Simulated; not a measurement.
# AlNH (quartet): inputs that go wrong at scale of all distances = 1.320

3 inputs are run for AlNH (quartet) as typed; the log has to tell whether the result can be used and what must change.

Computed with an electronic-structure code, Gaussian basis. Level: the settings change from run to run.

17 further runs of the same task are left out: 1 for a mislabelled method, 1 for a known fault of the program, 11 that didn't finish, 4 set aside as unsound or not needed.

## 1. What is computed

The geometry derives from a PBE0/def2-TZVP stationary point (not a proven minimum). All distances are scaled together.

3 atoms, charge 0, spin multiplicity 4.

Atoms are counted from 1 here; the program's logs count them from 0.

No contacts short enough for the rule that draws bonds.

## 2. Try 1

File in.yaml:

```yaml
crystal:
  periodic: [false, false, false]
  atoms:
    - {symbol: Al, position_ang: [0.000000, -0.138157, 0.815001]}
    - {symbol: N, position_ang: [0.000000, 0.141931, -1.702461]}
    - {symbol: H, position_ang: [0.000000, 1.725995, 1.841274]}
basis:
  gaussian: {orbitals: 6-31G}
magnetization: {spin_polarized: false, initial_magnetization: 3}
correlation: {method: sc_nevpt2, electrons: all, active_space: {window: {electrons: 3, orbitals: 4}}}
output: {forces: true}
```

Run with:

```
$ dft run in.yaml --threads 1 --pin off --events-out ev --progress --plain --max-ram 2393MiB
```

The program printed:

```text
Functional definition: HF
  name "HF"
  cite "Fock, Z. Phys. 61, 126 (1930) doi:10.1007/BF01340294"
  parent pbe
  exchange = exact_x
  correlation = 0
302 factors; integrals over basis functions are off by at most 1.6e-4 eV
mean field evaluation 1: about -8073.5706 eV, gradient 9.3e0 eV
mean field evaluation 2: about -8073.5899 eV, gradient 9.4e0 eV
mean field evaluation 4: about -8074.5736 eV, gradient 2.5e0 eV
mean field evaluation 8: about -8074.7538 eV, gradient 3.1e0 eV
mean field evaluation 16: about -8075.5796 eV, gradient 7.9e-3 eV
mean field evaluation 32: about -8075.5796 eV, gradient 4.1e-7 eV
mean field evaluation 64: about -8074.0150 eV, gradient 2.0e0 eV
mean field -8075.57960371 eV, -296.7720766118 hartree, gradient 5.6e-6 eV, S^2 3.750000; 4 other end points of the search recorded, 0 dependent functions left out
reference -8075.57960371 eV, -296.7720766118 hartree; 12, 9 occupied and 12, 15 virtual orbitals, 302 factors
state -8075.57960371 eV, -296.7720766118 hartree
state -8075.57960371 eV, -296.7720766118 hartree; corrected -8077.47448817 eV, -296.8417123314 hartree
WARN: 1 active orbitals are nearly empty or full. The corrections depend on them more than the energy does, and are more stable in an active space without them
the calculation of the forces begins
Error: an active orbital is full or empty, and SC-NEVPT2 has no forces then: leave it out of the active space
```

Wall time 0.45 s (1 thread of Arm Neoverse V1, shared host).

What is wrong: The run stopped with an error. It says: «an active orbital is full or empty, and SC-NEVPT2 has no forces then: leave it out of the active space». Cure: drop the forces, or choose an active space whose orbitals are all partly filled.

## 3. Try 2

File in.yaml:

```yaml
crystal:
  periodic: [false, false, false]
  atoms:
    - {symbol: Al, position_ang: [0.000000, -0.138157, 0.815001]}
    - {symbol: N, position_ang: [0.000000, 0.141931, -1.702461]}
    - {symbol: H, position_ang: [0.000000, 1.725995, 1.841274]}
basis:
  gaussian: {orbitals: 6-31G}
magnetization: {spin_polarized: false, initial_magnetization: 3}
correlation: {method: sc_nevpt2, electrons: all}
```

Same command.

The program printed:

```text
Error: this correlation method needs an active space: name one as the reference
```

Wall time 0.03 s (1 thread of Arm Neoverse V1, shared host).

Diagnosis: The run was refused. This method needs an active space and has none. To mend it, add an active_space block.

## 4. Try 3

File in.yaml:

```yaml
crystal:
  periodic: [false, false, false]
  atoms:
    - {symbol: Al, position_ang: [0.000000, 0.141931, -1.652461]}
    - {symbol: N, position_ang: [0.000000, 0.141931, -1.702461]}
    - {symbol: H, position_ang: [0.000000, 1.725995, 1.841274]}
basis:
  gaussian: {orbitals: aug-cc-pVDZ}
magnetization: {spin_polarized: true, initial_magnetization: 3}
hamiltonian: {xc: {name: PBE}}
correlation: {method: bccd_t, electrons: valence}
```

Same command.

The program printed (excerpt; [...] marks lines left out):

```text
Functional definition: PBE
  name "PBE"
  cite "Perdew, Burke & Ernzerhof, Phys. Rev. Lett. 77, 3865 (1996) doi:10.1103/PhysRevLett.77.3865"
  parent pbe
[...]
589 factors; integrals over basis functions are off by at most 4.3e-4 eV
[...]
a density is far from that of the atoms, so the factors are made again for it
679 factors; integrals over basis functions are off by at most 2.9e-4 eV
[...]
mean field 11138.24810674 eV, 409.3230681468 hartree, gradient 2.2e-6 eV, S^2 3.750035; 11 other end points of the search recorded, 0 dependent functions left out
6 core orbitals not correlated: weight in the atoms' cores, before any rotation towards them, 0.600 or more for the frozen orbitals, at most 0.197 for the correlated occupied ones
reference 11169.14650379 eV, 410.4585632950 hartree; 6, 3 occupied and 47, 50 virtual orbitals, 679 factors
second order -0.84579633 eV of doubles, -0.34249082 eV of singles
cycle   1  -1.30604221 eV  change   -1.2e-1 eV  update   3.9e-2
[...]
cycle  10  -1.34303442 eV  change   -8.0e-7 eV  update   9.4e-6
perturbative correction -0.00284812 eV, -0.0001046666 hartree
Total energy: 11167.80062125 eV, 410.4091030237 hartree
```

Wall time 56 s (1 thread of Arm Neoverse V1, shared host).

Diagnosis: The run converged, which proves nothing about the input. One atom lies on top of another. The shortest distance is 0.05 Å, against 2.13 Å in the geometry of step 1. Its energy belongs to another geometry. To mend it, restore its position.

## 5. How the runs ended

```csv
try,level,ended,cause,time
1,"NEVPT2(3,4)/6-31G",stopped by an error,"an active orbital is full or empty, and SC-NEVPT2 has no forces then: leave it out of the active space",0.45 s
2,'sc_nevpt2'/6-31G,refused,this method needs an active space and has none,0.03 s
3,BCCD(T)/aug-cc-pVDZ,converged,one atom lies on top of another,56 s
```

1 stopped by an error, 1 refused, 1 converged. The input that converges on a wrong geometry or spin is the dangerous one: no error points at it, so geometry and ⟨S²⟩ have to be checked.
